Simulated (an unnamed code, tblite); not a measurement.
# The cluster Pd2S2: spin states and exact exchange

Aim: set other spin states of the cluster Pd2S2 against its singlet, on many levels of theory.

The runs use the unnamed code, Gaussian basis; as each input shows.

The runs, in order: triplet, relaxed (GFN1-xTB, GFN2-xTB, PBE0-D4/def2-TZVP, PBE-D4/def2-TZVP, r2SCAN-D4/def2-TZVP, HSE06-D4/def2-TZVP, ωB97M-V/def2-TZVP, HF/def2-TZVP, B3LYP-D4/def2-TZVP, r2SCANh-D4/def2-TZVP, RPA/def2-TZVP); quintet, relaxed (GFN1-xTB, GFN2-xTB, PBE0-D4/def2-TZVP, PBE-D4/def2-TZVP, r2SCAN-D4/def2-TZVP, HSE06-D4/def2-TZVP, ωB97M-V/def2-TZVP, HF/def2-TZVP, B3LYP-D4/def2-TZVP, r2SCANh-D4/def2-TZVP, RPA/def2-TZVP); broken-symmetry singlet, at the geometry of the singlet (PBE0-D4/def2-TZVP, PBE-D4/def2-TZVP, r2SCAN-D4/def2-TZVP); the singlet's energies come from earlier runs.

**1. The geometry**

The geometry is that of the singlet, from an earlier relaxation (PBE0-D4/def2-SVP). At that level it is the lowest of the isomers that a small search found.

4 atoms, charge 0, spin multiplicity 1.

Atoms are counted from 1 here; the program's logs count them from 0.

Bond lengths: Pd1–S3 2.210 Å, Pd1–S4 2.210 Å, Pd2–S3 2.210 Å, Pd2–S4 2.210 Å. Angles: S3–Pd1–S4 102.4°, S3–Pd2–S4 102.4°, Pd1–S3–Pd2 77.6°, Pd1–S4–Pd2 77.6°.

Pd takes a core potential in the def2 sets. No spin-orbit coupling is included.

**2. Relaxing the triplet**

Contents of in.yaml:

```yaml
crystal:
  periodic: [false, false, false]
  atoms:
    - {symbol: Pd, position_ang: [-0.016036, -1.383917, -0.067459]}
    - {symbol: Pd, position_ang: [0.016035, 1.383916, 0.067419]}
    - {symbol: S, position_ang: [1.721638, -0.018005, -0.039791]}
    - {symbol: S, position_ang: [-1.721638, 0.018006, 0.039832]}
basis:
  gaussian: {orbitals: def2-SVP}
magnetization: {spin_polarized: true, initial_magnetization: 2}
hamiltonian: {xc: pbe0, dispersion: d4}
scf: {omitted_lower_state_checks: [starts]}
output: {orbitals: {seedname: orbitals}}
relax: {f_tol: 0.02, max_steps: 100}
```

On the command line:

```console
dft run in.yaml --threads 4 --pin off --events-out ev --progress --plain --max-ram 3916MiB
```

What it wrote (excerpt; [...] marks lines left out):

```text
Functional definition: PBE0
  name "PBE0"
  cite "Adamo & Barone, J. Chem. Phys. 110, 6158 (1999) doi:10.1063/1.478522"
  cite "Perdew, Burke & Ernzerhof, Phys. Rev. Lett. 77, 3865 (1996) doi:10.1103/PhysRevLett.77.3865"
  parent pbe
[...]
1075 factors; integrals over basis functions are off by at most 4.0e-4 eV
[...]
mean field -28616.43058086 eV, -1051.6344269334 hartree, gradient 1.8e-7 eV, S^2 2.013029; 0 other end points of the search recorded, 0 dependent functions left out
[...]
reference -28616.43061646 eV, -1051.6344282415 hartree; 35, 33 occupied and 63, 65 virtual orbitals, 1075 factors
WARN: the results are in doubt because the forces break the atoms' symmetry
[...]
mean field -28616.58418160 eV, -1051.6400716565 hartree, gradient 1.5e-5 eV, S^2 2.010796; 0 other end points of the search recorded, 0 dependent functions left out
[...]
reference -28616.58421735 eV, -1051.6400729701 hartree; 35, 33 occupied and 63, 65 virtual orbitals, 1075 factors
Total energy: -28616.77726138 eV, -1051.6471672075 hartree
Atom 0 at    -0.015119    -1.309428    -0.063803 Å, force    -0.001298    -0.000798    -0.000034 eV/Å
Atom 1 at     0.015223     1.309426     0.063815 Å, force    -0.001284     0.000828     0.000045 eV/Å
Atom 2 at     1.803979    -0.018867    -0.041723 Å, force    -0.002327     0.000021     0.000078 eV/Å
Atom 3 at    -1.804084     0.018869     0.041711 Å, force     0.004909    -0.000051    -0.000089 eV/Å
Dipole moment:     0.000134    -0.000002     0.000001 e Å
Checks for a lower state left out: starts
```

Wall time 37 s (4 threads of Arm Neoverse V1, shared host).

Relaxation path: (the energy doesn't fall at every step)

| step | energy from step 1 (eV) | largest force component (eV/Å) |
| --- | --- | --- |
| 1 | 0.0000 | 1.1831 |
| 2 | 0.1409 | 2.5561 |
| 3 | -0.1502 | 0.1602 |
| 4 | -0.1513 | 0.0646 |
| 5 | -0.1516 | 0.0049 |

Distances of close pairs at the start and the end, largest changes first:

| bond | before (Å) | after (Å) | change (Å) |
| --- | --- | --- | --- |
| Pd1–Pd2 | 2.771 | 2.622 | -0.149 |
| Pd2–S4 | 2.210 | 2.231 | +0.020 |
| Pd1–S4 | 2.210 | 2.231 | +0.020 |
| Pd2–S3 | 2.210 | 2.231 | +0.020 |
| Pd1–S3 | 2.210 | 2.231 | +0.020 |

**3. Triplet, first pass, PBE0-D4/def2-SVP**

start.molden holds the orbitals of an earlier run on this state, given as this run's starting guess.

Contents of in.yaml:

```yaml
crystal:
  periodic: [false, false, false]
  atoms:
    - {symbol: Pd, position_ang: [-0.015119, -1.309428, -0.063803]}
    - {symbol: Pd, position_ang: [0.015223, 1.309426, 0.063815]}
    - {symbol: S, position_ang: [1.803979, -0.018867, -0.041723]}
    - {symbol: S, position_ang: [-1.804084, 0.018869, 0.041711]}
basis:
  gaussian: {orbitals: def2-SVP, initial_orbitals: start.molden}
magnetization: {spin_polarized: true, initial_magnetization: 2}
hamiltonian: {xc: pbe0, dispersion: d4}
output: {orbitals: {seedname: orbitals}}
```

The command is unchanged.

What it wrote (excerpt; [...] marks lines left out):

```text
Functional definition: PBE0
  name "PBE0"
  cite "Adamo & Barone, J. Chem. Phys. 110, 6158 (1999) doi:10.1063/1.478522"
  cite "Perdew, Burke & Ernzerhof, Phys. Rev. Lett. 77, 3865 (1996) doi:10.1103/PhysRevLett.77.3865"
  parent pbe
[...]
980 factors; integrals over basis functions are off by at most 6.7e-4 eV
[...]
mean field -28616.58406926 eV, -1051.6400675279 hartree, gradient 1.2e-5 eV, S^2 2.010796; 5 other end points of the search recorded, 0 dependent functions left out
reference -28616.58410500 eV, -1051.6400688414 hartree; 35, 33 occupied and 63, 65 virtual orbitals, 980 factors
Total energy: -28616.77714903 eV, -1051.6471630788 hartree
```

Run time: 7.5 s. Hardware: 4 threads of Arm Neoverse V1, shared host.

HOMO -6.54 eV, LUMO -4.31 eV (over both spins); ⟨S²⟩ 2.011 (pure: 2.00).

**4. Triplet, GFN1-xTB**

Tight binding, by tblite at 300 K electronic temperature and without a spin-polarisation term:

```python
tblite.interface.Calculator('GFN1-xTB', numbers, positions, charge=0, uhf=2).singlepoint()
```

Energy -442.7893 eV.

**5. Triplet, GFN2-xTB**

Tight binding, by tblite at 300 K electronic temperature and without a spin-polarisation term:

```python
tblite.interface.Calculator('GFN2-xTB', numbers, positions, charge=0, uhf=2).singlepoint()
```

Energy -422.3079 eV.

**6. Triplet, PBE0-D4/def2-TZVP**

in.yaml: that of step 3 with these lines changed.

```diff
@@ -8,5 +8,6 @@
 basis:
-  gaussian: {orbitals: def2-SVP, initial_orbitals: start.molden}
+  gaussian: {orbitals: def2-TZVP, initial_orbitals: start.molden}
 magnetization: {spin_polarized: true, initial_magnetization: 2}
 hamiltonian: {xc: pbe0, dispersion: d4}
+scf: {omitted_lower_state_checks: [starts]}
 output: {orbitals: {seedname: orbitals}}
```

The command is unchanged.

What it wrote (excerpt; [...] marks lines left out):

```text
Functional definition: PBE0
  name "PBE0"
  cite "Adamo & Barone, J. Chem. Phys. 110, 6158 (1999) doi:10.1063/1.478522"
  cite "Perdew, Burke & Ernzerhof, Phys. Rev. Lett. 77, 3865 (1996) doi:10.1103/PhysRevLett.77.3865"
  parent pbe
[...]
1352 factors; their error is unknown
[...]
mean field -28626.00907234 eV, -1051.9864300027 hartree, gradient 9.8e-6 eV, S^2 2.012631; 0 other end points of the search recorded, 0 dependent functions left out
reference -28626.00910950 eV, -1051.9864313683 hartree; 35, 33 occupied and 119, 121 virtual orbitals, 1352 factors
Total energy: -28626.20215353 eV, -1051.9935256056 hartree
Checks for a lower state left out: starts
```

Wall time 8.5 s (4 threads of Arm Neoverse V1, shared host); peak memory 0.61 GiB.

From the report: HOMO -6.47 eV, LUMO -4.24 eV (over both spins); ⟨S²⟩ 2.013 (pure: 2.00).

**7. Triplet, PBE-D4/def2-TZVP**

in.yaml: that of step 6 with these lines changed.

```diff
@@ -10,3 +10,3 @@
 magnetization: {spin_polarized: true, initial_magnetization: 2}
-hamiltonian: {xc: pbe0, dispersion: d4}
+hamiltonian: {xc: pbe, dispersion: d4}
 scf: {omitted_lower_state_checks: [starts]}
```

The command is unchanged.

What it wrote (excerpt; [...] marks lines left out):

```text
Functional definition: PBE
  name "PBE"
  cite "Perdew, Burke & Ernzerhof, Phys. Rev. Lett. 77, 3865 (1996) doi:10.1103/PhysRevLett.77.3865"
  parent pbe
[...]
1240 factors; their error is unknown
[...]
mean field -28627.13252234 eV, -1052.0277160288 hartree, gradient 2.0e-5 eV, S^2 2.003028; 0 other end points of the search recorded, 0 dependent functions left out
reference -28627.13257050 eV, -1052.0277177986 hartree; 35, 33 occupied and 119, 121 virtual orbitals, 1240 factors
Total energy: -28627.36057375 eV, -1052.0360967632 hartree
Checks for a lower state left out: starts
```

Wall time 3.5 s (4 threads of Arm Neoverse V1, shared host).

Report: HOMO -5.34 eV, LUMO -5.09 eV (over both spins); ⟨S²⟩ 2.003 (pure: 2.00).

**8. Triplet, r2SCAN-D4/def2-TZVP**

in.yaml: that of step 7 with these lines changed.

```diff
@@ -10,3 +10,3 @@
 magnetization: {spin_polarized: true, initial_magnetization: 2}
-hamiltonian: {xc: pbe, dispersion: d4}
+hamiltonian: {xc: r2scan, dispersion: d4}
 scf: {omitted_lower_state_checks: [starts]}
```

Same command.

What it wrote (excerpt; [...] marks lines left out):

```text
Functional definition: r2SCAN
  name "r2SCAN"
  cite "Furness, Kaplan, Ning, Perdew & Sun, J. Phys. Chem. Lett. 11, 8208 (2020) doi:10.1021/acs.jpclett.0c02405"
  cite "Furness, Kaplan, Ning, Perdew & Sun, J. Phys. Chem. Lett. 11, 9248 (2020) doi:10.1021/acs.jpclett.0c03077"
  parent r2scan
[...]
1240 factors; their error is unknown
[...]
mean field -28635.95829953 eV, -1052.3520573582 hartree, gradient 2.4e-5 eV, S^2 2.007160; 0 other end points of the search recorded, 0 dependent functions left out
reference -28635.95832473 eV, -1052.3520582841 hartree; 35, 33 occupied and 119, 121 virtual orbitals, 1240 factors
Total energy: -28636.00129502 eV, -1052.3536374132 hartree
Checks for a lower state left out: starts
```

Run time: 10 s. Hardware: 4 threads of Arm Neoverse V1, shared host.

From the report: HOMO -5.59 eV, LUMO -5.02 eV (over both spins); ⟨S²⟩ 2.007 (pure: 2.00).

**9. Triplet, HSE06-D4/def2-TZVP**

in.yaml: that of step 8 with these lines changed.

```diff
@@ -10,3 +10,3 @@
 magnetization: {spin_polarized: true, initial_magnetization: 2}
-hamiltonian: {xc: r2scan, dispersion: d4}
+hamiltonian: {xc: hse06, dispersion: d4}
 scf: {omitted_lower_state_checks: [starts]}
```

The command is unchanged.

What it wrote (excerpt; [...] marks lines left out):

```text
Functional definition: HSE06
  name "HSE06"
  cite "Heyd, Scuseria & Ernzerhof, J. Chem. Phys. 118, 8207 (2003) doi:10.1063/1.1564060"
  cite "Krukau, Vydrov, Izmaylov & Scuseria, J. Chem. Phys. 125, 224106 (2006) doi:10.1063/1.2404663"
  cite "Heyd & Scuseria, J. Chem. Phys. 120, 7274 (2004) doi:10.1063/1.1668634"
  cite "Ernzerhof & Perdew, J. Chem. Phys. 109, 3313 (1998) doi:10.1063/1.476928"
[...]
1352 factors; their error is unknown
80 factors; integrals over basis functions are off by at most 2.4e-5 eV
[...]
mean field -28625.61975641 eV, -1051.9721229061 hartree, gradient 3.0e-6 eV, S^2 2.012013; 0 other end points of the search recorded, 0 dependent functions left out
reference -28625.61980587 eV, -1051.9721247238 hartree; 35, 33 occupied and 119, 121 virtual orbitals, 1352 factors
Total energy: -28625.80559674 eV, -1051.9789524122 hartree
Checks for a lower state left out: starts
```

Run time: 7 s. Hardware: 4 threads of Arm Neoverse V1, shared host; peak memory 0.61 GiB.

From the report: HOMO -6.09 eV, LUMO -4.61 eV (over both spins); ⟨S²⟩ 2.012 (pure: 2.00).

**10. Triplet, ωB97M-V/def2-TZVP**

in.yaml: that of step 9 with these lines changed.

```diff
@@ -10,3 +10,3 @@
 magnetization: {spin_polarized: true, initial_magnetization: 2}
-hamiltonian: {xc: hse06, dispersion: d4}
+hamiltonian: {xc: {name: wB97M-V}}
 scf: {omitted_lower_state_checks: [starts]}
```

Launched as before.

What it wrote (excerpt; [...] marks lines left out):

```text
Functional definition: wB97M-V
  name "wB97M-V"
  cite "Mardirossian & Head-Gordon, J. Chem. Phys. 144, 214110 (2016) doi:10.1063/1.4952647"
  cite "Becke, J. Chem. Phys. 107, 8554 (1997) doi:10.1063/1.475007"
  cite "Vydrov & Van Voorhis, J. Chem. Phys. 133, 244103 (2010) doi:10.1063/1.3521275"
  # Of w^i u^j: cxij and so on, Table III.
[...]
  gx(w, u) = 1 - cx + cx01*u + cx10*w
[...]
1246 factors; their error is unknown
247 factors; integrals over basis functions are off by at most 2.9e-5 eV
[...]
mean field -28628.15216451 eV, -1052.0651871874 hartree, gradient 4.5e-6 eV, S^2 2.024764; 0 other end points of the search recorded, 0 dependent functions left out
reference -28628.15222098 eV, -1052.0651892626 hartree; 35, 33 occupied and 119, 121 virtual orbitals, 1246 factors
Total energy: -28628.15222098 eV, -1052.0651892626 hartree
Checks for a lower state left out: starts
```

It took 83 s on 4 threads of Arm Neoverse V1, shared host; peak memory 1.2 GiB.

HOMO -8.41 eV, LUMO -2.36 eV (over both spins); ⟨S²⟩ 2.025 (pure: 2.00).

**11. Triplet, HF/def2-TZVP**

in.yaml: that of step 10 with these lines changed.

```diff
@@ -10,3 +10,3 @@
 magnetization: {spin_polarized: true, initial_magnetization: 2}
-hamiltonian: {xc: {name: wB97M-V}}
+hamiltonian: {xc: hf}
 scf: {omitted_lower_state_checks: [starts]}
```

Same command.

What it wrote (excerpt; [...] marks lines left out):

```text
Functional definition: HF
  name "HF"
  cite "Fock, Z. Phys. 61, 126 (1930) doi:10.1007/BF01340294"
  parent pbe
[...]
1206 factors; integrals over basis functions are off by at most 6.2e-4 eV
[...]
mean field -28549.47619016 eV, -1049.1738984582 hartree, gradient 5.9e-6 eV, S^2 3.031284; 0 other end points of the search recorded, 0 dependent functions left out
reference -28549.47619016 eV, -1049.1738984582 hartree; 35, 33 occupied and 119, 121 virtual orbitals, 1206 factors
Total energy: -28549.47619016 eV, -1049.1738984582 hartree
Checks for a lower state left out: starts
```

Run time: 9 s. Hardware: 4 threads of Arm Neoverse V1, shared host.

Report: HOMO -8.06 eV, LUMO 0.19 eV (over both spins); ⟨S²⟩ 3.031 (pure: 2.00). Doubts: spin contamination.

**12. Triplet, B3LYP-D4/def2-TZVP**

in.yaml: that of step 11 with these lines changed.

```diff
@@ -10,3 +10,3 @@
 magnetization: {spin_polarized: true, initial_magnetization: 2}
-hamiltonian: {xc: hf}
+hamiltonian: {xc: {name: B3LYP}, dispersion: d4}
 scf: {omitted_lower_state_checks: [starts]}
```

Launched as before.

What it wrote (excerpt; [...] marks lines left out):

```text
Functional definition: B3LYP
  name "B3LYP"
  cite "Stephens, Devlin, Chabalowski & Frisch, J. Phys. Chem. 98, 11623 (1994) doi:10.1021/j100096a001"
  cite "Becke, Phys. Rev. A 38, 3098 (1988) doi:10.1103/PhysRevA.38.3098"
  cite "Lee, Yang & Parr, Phys. Rev. B 37, 785 (1988) doi:10.1103/PhysRevB.37.785"
  cite "Vosko, Wilk & Nusair, Can. J. Phys. 58, 1200 (1980) doi:10.1139/p80-159"
[...]
1260 factors; their error is unknown
[...]
mean field -28637.38198206 eV, -1052.4043767260 hartree, gradient 1.5e-5 eV, S^2 2.009773; 0 other end points of the search recorded, 0 dependent functions left out
reference -28637.38221764 eV, -1052.4043853834 hartree; 35, 33 occupied and 119, 121 virtual orbitals, 1260 factors
Total energy: -28637.76544535 eV, -1052.4184687419 hartree
Checks for a lower state left out: starts
```

Wall time 7 s (4 threads of Arm Neoverse V1, shared host); peak memory 0.57 GiB.

Report: HOMO -6.36 eV, LUMO -4.50 eV (over both spins); ⟨S²⟩ 2.010 (pure: 2.00).

(Continued in part 2 of 3.)
